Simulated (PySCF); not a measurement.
**SVWN5/STO-6G run of P2 (diphosphorus)**

What is the energy change on altering one bond length of P2 (diphosphorus) at SVWN5/STO-6G? 

Program for the calculation: PySCF 2.14.0.

21 further runs of the same task are left out: 10 that didn't finish, 11 set aside as unsound or not needed.

## (1) The molecule

P2 has 2 atoms, charge 0, and is taken as a singlet. As SMILES, `P#P`. Geometry: the measured bond length.

Bond lengths: P1–P2 1.893 Å.

## (2) The energy at SVWN5/STO-6G

Input file calc.py:

```python
from pyscf import gto, dft

molecule = gto.M(
    atom='''
P      0.000000     0.000000     0.000000
P      0.000000     0.000000     3.578007
''',
    unit='bohr',
    basis='sto-6g',
    verbose=4,
    max_memory=1860,
)

calc0 = dft.RKS(molecule)
calc0.xc = 'svwn'
calc0.conv_tol = 1e-10
calc0.grids.level = 5
calc0.kernel()
if not calc0.converged:
    calc0 = calc0.newton().run(calc0.mo_coeff, calc0.mo_occ)

energy = calc0.e_tot
print(f'total energy: {energy:.8f} hartree')
```

On the command line:

```
$ OMP_NUM_THREADS=1 python calc.py
```

Log:

```text
PySCF version 2.14.0

[INPUT] num. atoms = 2
[INPUT] num. electrons = 30
[INPUT] charge = 0
[INPUT] spin (= nelec alpha-beta = 2S) = 0
[INPUT] symmetry False subgroup None
[INPUT] Mole.unit = bohr
[INPUT] Symbol           X                Y                Z      unit          X                Y                Z       unit  Magmom
[INPUT]  1 P      0.000000000000   0.000000000000   0.000000000000 AA    0.000000000000   0.000000000000   0.000000000000 Bohr   0.0
[INPUT]  2 P      0.000000000000   0.000000000000   1.893399764912 AA    0.000000000000   0.000000000000   3.578007000000 Bohr   0.0

nuclear repulsion = 62.8841698744581
number of shells = 10
number of NR pGTOs = 108
number of NR cGTOs = 18
basis = sto-6g
ecp = {}

******** <class 'pyscf.dft.rks.RKS'> ********
method = RKS
initial guess = minao
damping factor = 0
level_shift factor = 0
DIIS = <class 'pyscf.scf.diis.CDIIS'>
diis_start_cycle = 1
diis_space = 8
diis_damp = 0
SCF conv_tol = 1e-10
SCF conv_tol_grad = None
SCF max_cycles = 50
direct_scf = True
direct_scf_tol = 1e-13
XC library pyscf.dft.libxc version 7.0.0
    S. Lehtola, C. Steigemann, M. J.T. Oliveira, and M. A.L. Marques.,  SoftwareX 7, 1–5 (2018)
XC functionals = svwn
    P. A. M. Dirac.,  Math. Proc. Cambridge Philos. Soc. 26, 376 (1930)
    F. Bloch.,  Z. Phys. 57, 545 (1929)
    S. H. Vosko, L. Wilk, and M. Nusair.,  Can. J. Phys. 58, 1200 (1980)
radial grids:
    Treutler-Ahlrichs [JCP 102, 346 (1995); DOI:10.1063/1.469408] (M4) radial grids

becke partition: Becke, JCP 88, 2547 (1988); DOI:10.1063/1.454033
pruning grids: <function nwchem_prune>
grids dens level: 5
symmetrized grids: False
atomic radii adjust function: <function treutler_atomic_radii_adjust>
small_rho_cutoff = 0
Set gradient conv threshold to 1e-05
Initial guess from minao.
tot grids = 87176
init E= -677.490206813991
  HOMO = -0.230058937315658  LUMO = -0.068843886702057  gap/eV = 4.38688
cycle= 1 E= -677.617065904117  delta_E= -0.127  |g|= 0.0508  |ddm|=  2.4
  HOMO = -0.106623678455152  LUMO = 0.0505735869369311  gap/eV = 4.27756
cycle= 2 E= -677.618633910922  delta_E= -0.00157  |g|= 0.0125  |ddm|= 0.259
  HOMO = -0.107386317069337  LUMO = 0.0534107622875324  gap/eV = 4.37551
cycle= 3 E= -677.618731971145  delta_E= -9.81e-05  |g|= 7.69e-05  |ddm|= 0.0509
  HOMO = -0.107410328921762  LUMO = 0.053391595353938  gap/eV = 4.37564
cycle= 4 E= -677.618731971904  delta_E= -7.59e-10  |g|= 1.64e-06  |ddm|= 6.68e-05
  HOMO = -0.107410948295124  LUMO = 0.0533911213606609  gap/eV = 4.37565
cycle= 5 E= -677.618731971905  delta_E= -4.55e-13  |g|= 7.35e-09  |ddm|= 5.24e-06
  HOMO = -0.107410953516052  LUMO = 0.0533911171875617  gap/eV = 4.37565
Extra cycle  E= -677.618731971906  delta_E= -6.82e-13  |g|= 1.52e-09  |ddm|= 3.01e-08
converged SCF energy = -677.618731971906
total energy: -677.61873197 hartree
```

It took 1.3 s on 1 thread of Arm Neoverse V1, shared host; peak memory 0.13 GiB.

## (3) The distorted shape

Input file input.xyz:

```xyz
2

P      0.000000     0.000000    -2.272100
P      0.000000     0.000000     1.893400
```

Input file run.py:

```python
from pyscf import gto, dft

mol = gto.M(
    atom='input.xyz',
    max_memory=1860,
    charge=0,
    verbose=3,
    basis='sto-6g',
)

myscf = dft.RKS(mol, xc='svwn')
myscf.grids.level = 5
myscf.conv_tol = 1e-10
myscf.kernel()
if not myscf.converged:
    myscf = myscf.newton().run(myscf.mo_coeff, myscf.mo_occ)

etot = myscf.e_tot
print('E(%s) = %.9f' % ('SVWN5', etot))
```

On the command line:

```
$ OMP_NUM_THREADS=1 python run.py
```

Log:

```text
converged SCF energy = -677.203231061573
E(SVWN5) = -677.203231062
```

It took 1.3 s on 1 thread of Arm Neoverse V1, shared host; peak memory 0.13 GiB.

## (4) What came out

Level: SVWN5/STO-6G.

| quantity | value |
| --- | --- |
| first shape: total energy | -677.61873 Eh |
| first shape: dipole moment | 0.00 D |
| first shape: HOMO energy | -2.92 eV |
| first shape: LUMO energy | 1.45 eV |
| first shape: HOMO–LUMO gap | 4.38 eV |
| distorted shape: total energy | -677.20323 Eh |
| distorted shape: dipole moment | 0.00 D |
| distorted shape: HOMO energy | -0.01 eV |
| distorted shape: LUMO energy | 0.04 eV |
| distorted shape: HOMO–LUMO gap | 0.04 eV |
| energy change with the P1–P2 bond stretched from 1.893 to 4.165 Å | 11.306 eV |

One bond (distorted shape) is far stretched, which a spin-restricted single reference describes badly; a broken-symmetry solution may lie lower. With the P1–P2 bond stretched from 1.893 to 4.165 Å the energy rises by 11.31 eV (1091 kJ/mol). The first shape isn't relaxed at this level, so the change isn't measured from a minimum. A restricted reference can't describe the breaking bond well at this length. The minimal basis adds a large error of its own.
